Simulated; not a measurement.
# H₂Cl (doublet): correlated methods under varied settings at distance Cl1–H2 along a hydrogen transfer = 1.320 Å

What do other methods and options give for H₂Cl (doublet) at this geometry, and how long do they take?

The runs use an electronic-structure code, Gaussian basis; the settings change from run to run.

5 further runs of the same task are left out: 1 for a mislabelled method, 3 that didn't finish, 1 set aside as unsound or not needed.

### Step 1. The geometry

The geometry derives from fragments relaxed apart (PBE0/def2-TZVP) and kept rigid, so it is no stationary point. A hydrogen atom is moved between rigid fragments.

3 atoms, charge 0, spin multiplicity 2.

Atoms are counted from 1 here; the program's logs count them from 0.

Bond lengths: Cl1–H2 1.320 Å.

Geometry (Å):

```
Cl    0.0000    0.0000   -1.2113
H     0.0000    0.0000    0.1087
H     0.0000    0.0000    1.1027
```

### Step 2. NEVPT4(SD)(3,3)/6-31G

Input file in.yaml:

```yaml
crystal:
  periodic: [false, false, false]
  atoms:
    - {symbol: Cl, position_ang: [0.000000, 0.000000, -1.211333]}
    - {symbol: H, position_ang: [0.000000, 0.000000, 0.108667]}
    - {symbol: H, position_ang: [0.000000, 0.000000, 1.102667]}
basis:
  gaussian: {orbitals: 6-31G}
magnetization: {spin_polarized: false, initial_magnetization: 1}
correlation: {method: fic_nevpt4_sd, electrons: outside_noble_gas, active_space: {window: {electrons: 3, orbitals: 3}, states: [{multiplicity: 2, weights: [0.5, 1]}], root: 1}}
```

Launch:

```console
> dft run in.yaml --threads 1 --pin off --events-out ev --progress --plain --max-ram 2393MiB
```

Output:

```text
Functional definition: HF
  name "HF"
  cite "Fock, Z. Phys. 61, 126 (1930) doi:10.1007/BF01340294"
  parent pbe
  exchange = exact_x
  correlation = 0
315 factors; integrals over basis functions are off by at most 7.1e-8 eV
mean field evaluation 1: about -12530.4804 eV, gradient 1.1e1 eV
mean field evaluation 2: about -12530.4820 eV, gradient 1.1e1 eV
mean field evaluation 4: about -12531.0769 eV, gradient 1.4e0 eV
mean field evaluation 8: about -12531.1053 eV, gradient 2.1e-2 eV
mean field evaluation 16: about -12528.2212 eV, gradient 2.9e-2 eV
mean field evaluation 32: about -12528.2184 eV, gradient 3.9e-2 eV
mean field -12531.10529541 eV, -460.5096257179 hartree, gradient 1.7e-6 eV, S^2 0.750000; 3 other end points of the search recorded, 0 dependent functions left out
reference -12531.10529541 eV, -460.5096257179 hartree; 10, 9 occupied and 7, 8 virtual orbitals, 315 factors
state -12530.92482355 eV, -460.5029934996 hartree
state -12528.47277444 eV, -460.4128823569 hartree
state -12530.92482355 eV, -460.5029934996 hartree; corrected -12532.92365407 eV, -460.5764491663 hartree
state -12528.47277444 eV, -460.4128823569 hartree; corrected -12529.74049315 eV, -460.4594701601 hartree
Total energy: -12529.74049315 eV, -460.4594701601 hartree
```

It took 0.48 s on 1 thread of Arm Neoverse V1, shared host.


### Step 3. BCCD on UHF/6-31G

Input file in.yaml:

```yaml
crystal:
  periodic: [false, false, false]
  atoms:
    - {symbol: Cl, position_ang: [0.000000, 0.000000, -1.211333]}
    - {symbol: H, position_ang: [0.000000, 0.000000, 0.108667]}
    - {symbol: H, position_ang: [0.000000, 0.000000, 1.102667]}
basis:
  gaussian: {orbitals: 6-31G}
magnetization: {spin_polarized: true, initial_magnetization: 1}
correlation: {method: bccd, electrons: outside_noble_gas}
output: {forces: true}
```

The command is unchanged.

Output, cut to the lines that bear on the results:

```text
Functional definition: HF
  name "HF"
  cite "Fock, Z. Phys. 61, 126 (1930) doi:10.1007/BF01340294"
  parent pbe
[...]
204 factors; integrals over basis functions are off by at most 6.0e-4 eV
[...]
mean field -12531.27458306 eV, -460.5158469245 hartree, gradient 1.7e-6 eV, S^2 0.772247; 1 other end points of the search recorded, 0 dependent functions left out
determinant -12531.27458306 eV, -460.5158469245 hartree, with singles and doubles -12532.94472215 eV, -460.5772234040 hartree
determinant -12528.23582288 eV, -460.4041745475 hartree, with singles and doubles -12529.76098571 eV, -460.4602232477 hartree
5 core orbitals not correlated: weight in the atoms' cores, before any rotation towards them, 1.000 or more for the frozen orbitals, at most 0.000 for the correlated occupied ones
reference -12531.27458306 eV, -460.5158469245 hartree; 5, 4 occupied and 7, 8 virtual orbitals, 204 factors
second order -1.34833429 eV of doubles, -0.00000000 eV of singles
cycle   1  -1.66850435 eV  change    1.6e-3 eV  update   4.1e-3
[...]
cycle   8  -1.66686277 eV  change    1.3e-6 eV  update   1.4e-6
[...]
Total energy: -12532.94144583 eV, -460.5771030016 hartree
Atom 0 at     0.000000     0.000000    -1.211333 Å, force    -0.000000    -0.000000    -3.273587 eV/Å
Atom 1 at     0.000000     0.000000     0.108667 Å, force     0.000000     0.000000     2.274375 eV/Å
Atom 2 at     0.000000     0.000000     1.102667 Å, force    -0.000000    -0.000000     0.999212 eV/Å
Dipole moment:    -0.000000     0.000000     0.352176 e Å
```

Run time: 0.39 s. Hardware: 1 thread of Arm Neoverse V1, shared host.

From the report: ⟨S²⟩ of the determinant 0.772 (pure doublet: 0.75); correlation -1.6669 eV; largest double amplitude 0.07.

### Step 4. CCSD on UHF/def2-mTZVP

Edit in.yaml of step 3 so:

```diff
@@ -7,5 +7,4 @@
 basis:
-  gaussian: {orbitals: 6-31G}
+  gaussian: {orbitals: def2-mTZVP}
 magnetization: {spin_polarized: true, initial_magnetization: 1}
-correlation: {method: bccd, electrons: outside_noble_gas}
-output: {forces: true}
+correlation: {method: ccsd, electrons: outside_noble_gas}
```

The command is unchanged.

Output, cut to the lines that bear on the results:

```text
Functional definition: HF
  name "HF"
  cite "Fock, Z. Phys. 61, 126 (1930) doi:10.1007/BF01340294"
  parent pbe
[...]
259 factors; integrals over basis functions are off by at most 7.9e-4 eV
[...]
mean field -12532.51871860 eV, -460.5615680624 hartree, gradient 2.4e-6 eV, S^2 0.771997; 1 other end points of the search recorded, 0 dependent functions left out
determinant -12532.51871860 eV, -460.5615680624 hartree, with singles and doubles -12537.03368604 eV, -460.7274900554 hartree
determinant -12529.48286538 eV, -460.4500025142 hartree, with singles and doubles -12533.86270102 eV, -460.6109585051 hartree
5 core orbitals not correlated: weight in the atoms' cores, before any rotation towards them, 1.000 or more for the frozen orbitals, at most 0.000 for the correlated occupied ones
reference -12532.51871860 eV, -460.5615680624 hartree; 5, 4 occupied and 18, 19 virtual orbitals, 259 factors
second order -4.02270138 eV of doubles, -0.00000000 eV of singles
cycle   1  -4.51516479 eV  change   -2.0e-4 eV  update   3.3e-4
[...]
cycle   7  -4.51531077 eV  change   -8.2e-7 eV  update   3.8e-7
Total energy: -12537.03402937 eV, -460.7275026725 hartree
```

It took 0.48 s on 1 thread of Arm Neoverse V1, shared host.

From the report: ⟨S²⟩ of the determinant 0.772 (pure doublet: 0.75); correlation -4.5153 eV; T1 0.010; largest double amplitude 0.05.

### Step 5. BCCD/def2-TZVP

Input file in.yaml:

```yaml
crystal:
  periodic: [false, false, false]
  atoms:
    - {symbol: Cl, position_ang: [0.000000, 0.000000, -1.211333]}
    - {symbol: H, position_ang: [0.000000, 0.000000, 0.108667]}
    - {symbol: H, position_ang: [0.000000, 0.000000, 1.102667]}
basis:
  gaussian: {orbitals: def2-TZVP}
magnetization: {spin_polarized: false, initial_magnetization: 1}
hamiltonian: {xc: {name: B3LYP}}
correlation: {method: bccd, electrons: outside_noble_gas}
```

Launched as before.

Output, cut to the lines that bear on the results:

```text
Functional definition: B3LYP
  name "B3LYP"
  cite "Stephens, Devlin, Chabalowski & Frisch, J. Phys. Chem. 98, 11623 (1994) doi:10.1021/j100096a001"
  cite "Becke, Phys. Rev. A 38, 3098 (1988) doi:10.1103/PhysRevA.38.3098"
  cite "Lee, Yang & Parr, Phys. Rev. B 37, 785 (1988) doi:10.1103/PhysRevB.37.785"
  cite "Vosko, Wilk & Nusair, Can. J. Phys. 58, 1200 (1980) doi:10.1139/p80-159"
[...]
310 factors; integrals over basis functions are off by at most 1.2e-3 eV
[...]
mean field -12553.46721242 eV, -461.3314110106 hartree, gradient 1.4e-6 eV, S^2 0.750000; 0 other end points of the search recorded, 0 dependent functions left out
5 core orbitals not correlated: weight in the atoms' cores, before any rotation towards them, 1.000 or more for the frozen orbitals, at most 0.000 for the correlated occupied ones
reference -12532.34060318 eV, -460.5550224411 hartree; 5, 4 occupied and 39, 40 virtual orbitals, 310 factors
second order -5.80193994 eV of doubles, -0.25406997 eV of singles
cycle   1  -6.44518223 eV  change   -3.9e-1 eV  update   4.2e-2
[...]
cycle   9  -6.59234984 eV  change    5.5e-6 eV  update   8.0e-6
Total energy: -12538.93295302 eV, -460.7972868294 hartree
```

It took 1.7 s on 1 thread of Arm Neoverse V1, shared host.

From the report: correlation -6.5923 eV; largest double amplitude 0.05.

### Step 6. CCSD(T)/def2-mTZVP

Input file in.yaml:

```yaml
crystal:
  periodic: [false, false, false]
  atoms:
    - {symbol: Cl, position_ang: [0.000000, 0.000000, -1.211333]}
    - {symbol: H, position_ang: [0.000000, 0.000000, 0.108667]}
    - {symbol: H, position_ang: [0.000000, 0.000000, 1.102667]}
basis:
  gaussian: {orbitals: def2-mTZVP}
magnetization: {spin_polarized: true, initial_magnetization: 1}
hamiltonian: {xc: {name: PBE}, pseudopotentials: {relativity: scalar}}
correlation: {method: ccsd_t, electrons: outside_noble_gas}
scf: {omitted_lower_state_checks: [cluster_reference]}
```

Launched as before.

Output, cut to the lines that bear on the results:

```text
Functional definition: PBE
  name "PBE"
  cite "Perdew, Burke & Ernzerhof, Phys. Rev. Lett. 77, 3865 (1996) doi:10.1103/PhysRevLett.77.3865"
  parent pbe
[...]
259 factors; integrals over basis functions are off by at most 7.9e-4 eV
[...]
mean field -12581.50047579 eV, -462.3616144379 hartree, gradient 6.8e-6 eV, S^2 0.753359; 0 other end points of the search recorded, 0 dependent functions left out
5 core orbitals not correlated: weight in the atoms' cores, before any rotation towards them, 1.000 or more for the frozen orbitals, at most 0.000 for the correlated occupied ones
reference -12566.15748358 eV, -461.7977698743 hartree; 5, 4 occupied and 18, 19 virtual orbitals, 259 factors
second order -4.18946580 eV of doubles, -0.15507438 eV of singles
cycle   1  -4.63927948 eV  change   -3.0e-1 eV  update   3.6e-2
[...]
cycle   9  -4.74319505 eV  change   -2.1e-6 eV  update   4.7e-6
perturbative correction -0.07365687 eV, -0.0027068400 hartree
Total energy: -12570.97433550 eV, -461.9747859173 hartree
Relativity: scalar
Checks for a lower state left out: cluster_reference
```

Wall time 0.75 s (1 thread of Arm Neoverse V1, shared host).

From the report: ⟨S²⟩ of the determinant 0.753 (pure doublet: 0.75); correlation -4.8169 eV; T1 0.015; largest double amplitude 0.05. The orbitals are Kohn-Sham ones, so correlation energy and T1 don't compare with those on Hartree-Fock orbitals.

### Step 7. CCSDTQ on ROHF/STO-3G

Input file in.yaml:

```yaml
crystal:
  periodic: [false, false, false]
  atoms:
    - {symbol: Cl, position_ang: [0.000000, 0.000000, -1.211333]}
    - {symbol: H, position_ang: [0.000000, 0.000000, 0.108667]}
    - {symbol: H, position_ang: [0.000000, 0.000000, 1.102667]}
basis:
  gaussian: {orbitals: STO-3G}
magnetization: {spin_polarized: false, initial_magnetization: 1}
correlation: {method: ccsdtq, electrons: valence, diis_vectors: 2}
```

Same command.

Output, cut to the lines that bear on the results:

```text
Functional definition: HF
  name "HF"
  cite "Fock, Z. Phys. 61, 126 (1930) doi:10.1007/BF01340294"
  parent pbe
[...]
158 factors; integrals over basis functions are off by at most 7.6e-8 eV
[...]
mean field -12397.09377229 eV, -455.5847930796 hartree, gradient 1.7e-6 eV, S^2 0.750000; 2 other end points of the search recorded, 0 dependent functions left out
determinant -12397.09377229 eV, -455.5847930796 hartree, with singles and doubles -12397.82240356 eV, -455.6115697849 hartree
determinant -12393.68956580 eV, -455.4596907986 hartree, with singles and doubles -12394.34430688 eV, -455.4837520896 hartree
5 core orbitals not correlated: weight in the atoms' cores, before any rotation towards them, 1.000 or more for the frozen orbitals, at most 0.000 for the correlated occupied ones
reference -12397.09377229 eV, -455.5847930796 hartree; 5, 4 occupied and 1, 2 virtual orbitals, 158 factors
second order -0.37394951 eV of doubles, -0.08587248 eV of singles
cycle   1  -0.61116471 eV  change   -1.5e-1 eV  update   3.9e-2
[...]
cycle  12  -0.73037184 eV  change    2.2e-7 eV  update   2.0e-7
Total energy: -12397.82414413 eV, -455.6116337496 hartree
```

It took 0.93 s on 1 thread of Arm Neoverse V1, shared host.

From the report: correlation -0.7304 eV; T1 0.024; largest double amplitude 0.11.

### Step 8. BCCD(T)/aug-cc-pVDZ

Input file in.yaml:

```yaml
crystal:
  periodic: [false, false, false]
  atoms:
    - {symbol: Cl, position_ang: [0.000000, 0.000000, -1.211333]}
    - {symbol: H, position_ang: [0.000000, 0.000000, 0.108667]}
    - {symbol: H, position_ang: [0.000000, 0.000000, 1.102667]}
basis:
  gaussian: {orbitals: aug-cc-pVDZ}
magnetization: {spin_polarized: true, initial_magnetization: 1}
hamiltonian: {xc: {name: PBE}}
correlation: {method: bccd_t, electrons: valence}
scf: {lower_state_search: full}
output: {forces: true}
```

Same command.

Output, cut to the lines that bear on the results:

```text
Functional definition: PBE
  name "PBE"
  cite "Perdew, Burke & Ernzerhof, Phys. Rev. Lett. 77, 3865 (1996) doi:10.1103/PhysRevLett.77.3865"
  parent pbe
[...]
436 factors; integrals over basis functions are off by at most 8.3e-4 eV
[...]
mean field -12547.56374173 eV, -461.1144624643 hartree, gradient 4.1e-6 eV, S^2 0.753212; 2 other end points of the search recorded, 0 dependent functions left out
5 core orbitals not correlated: weight in the atoms' cores, before any rotation towards them, 1.000 or more for the frozen orbitals, at most 0.000 for the correlated occupied ones
reference -12532.38574000 eV, -460.5566811888 hartree; 5, 4 occupied and 35, 36 virtual orbitals, 436 factors
second order -4.74990250 eV of doubles, -0.14558530 eV of singles
cycle   1  -5.20031046 eV  change   -3.0e-1 eV  update   3.8e-2
[...]
cycle  10  -5.31110129 eV  change   -3.0e-6 eV  update   4.1e-6
perturbative correction -0.13028390 eV, -0.0047878451 hartree
[...]
Total energy: -12537.82712519 eV, -460.7566484064 hartree
Atom 0 at     0.000000     0.000000    -1.211333 Å, force    -0.000000    -0.000000    -2.142745 eV/Å
Atom 1 at     0.000000     0.000000     0.108667 Å, force    -0.000000    -0.000000     1.043317 eV/Å
Atom 2 at     0.000000     0.000000     1.102667 Å, force     0.000000    -0.000000     1.099428 eV/Å
Dipole moment:    -0.000000     0.000000     0.265020 e Å
```

Run time: 4.6 s. Hardware: 1 thread of Arm Neoverse V1, shared host.

From the report: ⟨S²⟩ of the determinant 0.753 (pure doublet: 0.75); correlation -5.4414 eV; largest double amplitude 0.04.

### Step 9. BCCD(T) on UHF/6-31G

Input file in.yaml:

```yaml
crystal:
  periodic: [false, false, false]
  atoms:
    - {symbol: Cl, position_ang: [0.000000, 0.000000, -1.211333]}
    - {symbol: H, position_ang: [0.000000, 0.000000, 0.108667]}
    - {symbol: H, position_ang: [0.000000, 0.000000, 1.102667]}
basis:
  gaussian: {orbitals: 6-31G}
magnetization: {spin_polarized: true, initial_magnetization: 1}
correlation: {method: bccd_t, electrons: outside_noble_gas}
output: {forces: true}
```

Launched as before.

Output, cut to the lines that bear on the results:

```text
Functional definition: HF
  name "HF"
  cite "Fock, Z. Phys. 61, 126 (1930) doi:10.1007/BF01340294"
  parent pbe
[...]
204 factors; integrals over basis functions are off by at most 6.0e-4 eV
[...]
mean field -12531.27458306 eV, -460.5158469245 hartree, gradient 1.7e-6 eV, S^2 0.772247; 1 other end points of the search recorded, 0 dependent functions left out
determinant -12531.27458306 eV, -460.5158469245 hartree, with singles and doubles -12532.94472215 eV, -460.5772234040 hartree
determinant -12528.23582288 eV, -460.4041745475 hartree, with singles and doubles -12529.76098571 eV, -460.4602232477 hartree
5 core orbitals not correlated: weight in the atoms' cores, before any rotation towards them, 1.000 or more for the frozen orbitals, at most 0.000 for the correlated occupied ones
reference -12531.27458306 eV, -460.5158469245 hartree; 5, 4 occupied and 7, 8 virtual orbitals, 204 factors
second order -1.34833429 eV of doubles, -0.00000000 eV of singles
cycle   1  -1.66850435 eV  change    1.6e-3 eV  update   4.1e-3
[...]
cycle   8  -1.66686277 eV  change    1.3e-6 eV  update   1.4e-6
perturbative correction -0.01854659 eV, -0.0006815747 hartree
[...]
Total energy: -12532.95999243 eV, -460.5777845763 hartree
Atom 0 at     0.000000     0.000000    -1.211333 Å, force    -0.000000    -0.000000    -3.282495 eV/Å
Atom 1 at     0.000000     0.000000     0.108667 Å, force    -0.000000    -0.000000     2.284629 eV/Å
Atom 2 at     0.000000     0.000000     1.102667 Å, force    -0.000000    -0.000000     0.997866 eV/Å
Dipole moment:    -0.000000    -0.000000     0.351469 e Å
```

Run time: 0.45 s. Hardware: 1 thread of Arm Neoverse V1, shared host.

From the report: ⟨S²⟩ of the determinant 0.772 (pure doublet: 0.75); correlation -1.6854 eV; largest double amplitude 0.07.

### Step 10. The runs in one table

Where basis and cores are those of an earlier FCI/6-31G run (-12532.9646 eV), and the state is the same kind, the miss against it is given.

| level | correlated | functions | energy (eV) | from FCI (meV) | time |
| --- | --- | --- | --- | --- | --- |
| NEVPT4(SD)(3,3)/6-31G (excited root 1 of an average) | outside noble gas | 17 | -12529.7405 |  | 0.48 s |
| BCCD on UHF/6-31G | outside noble gas | 17 | -12532.9414 | 23.2 | 0.39 s |
| CCSD on UHF/def2-mTZVP | outside noble gas | 28 | -12537.0340 |  | 0.48 s |
| BCCD/def2-TZVP (on B3LYP orbitals) | outside noble gas | 49 | -12538.9330 |  | 1.7 s |
| CCSD(T)/def2-mTZVP (on PBE orbitals, relativity set) | outside noble gas | 28 | -12570.9743 |  | 0.75 s |
| CCSDTQ on ROHF/STO-3G | valence | 11 | -12397.8241 |  | 0.93 s |
| BCCD(T)/aug-cc-pVDZ (on PBE orbitals) | valence | 45 | -12537.8271 |  | 4.6 s |
| BCCD(T) on UHF/6-31G | outside noble gas | 17 | -12532.9600 | 4.6 | 0.45 s |

### Step 11. Summary of results

```
quantity                                         value
    runs                                             8
quickest                     BCCD on UHF/6-31G, 0.39 s
 slowest  BCCD(T)/aug-cc-pVDZ (on PBE orbitals), 4.6 s
```

Total energies in different bases, with other cores or another treatment of relativity can't be set against each other. BCCD(T)/aug-cc-pVDZ (on PBE orbitals) took 12 times as long as BCCD on UHF/6-31G; the jobs differ in more than the method. Among the correlated runs with a miss given, it spans +5 to +23 meV.
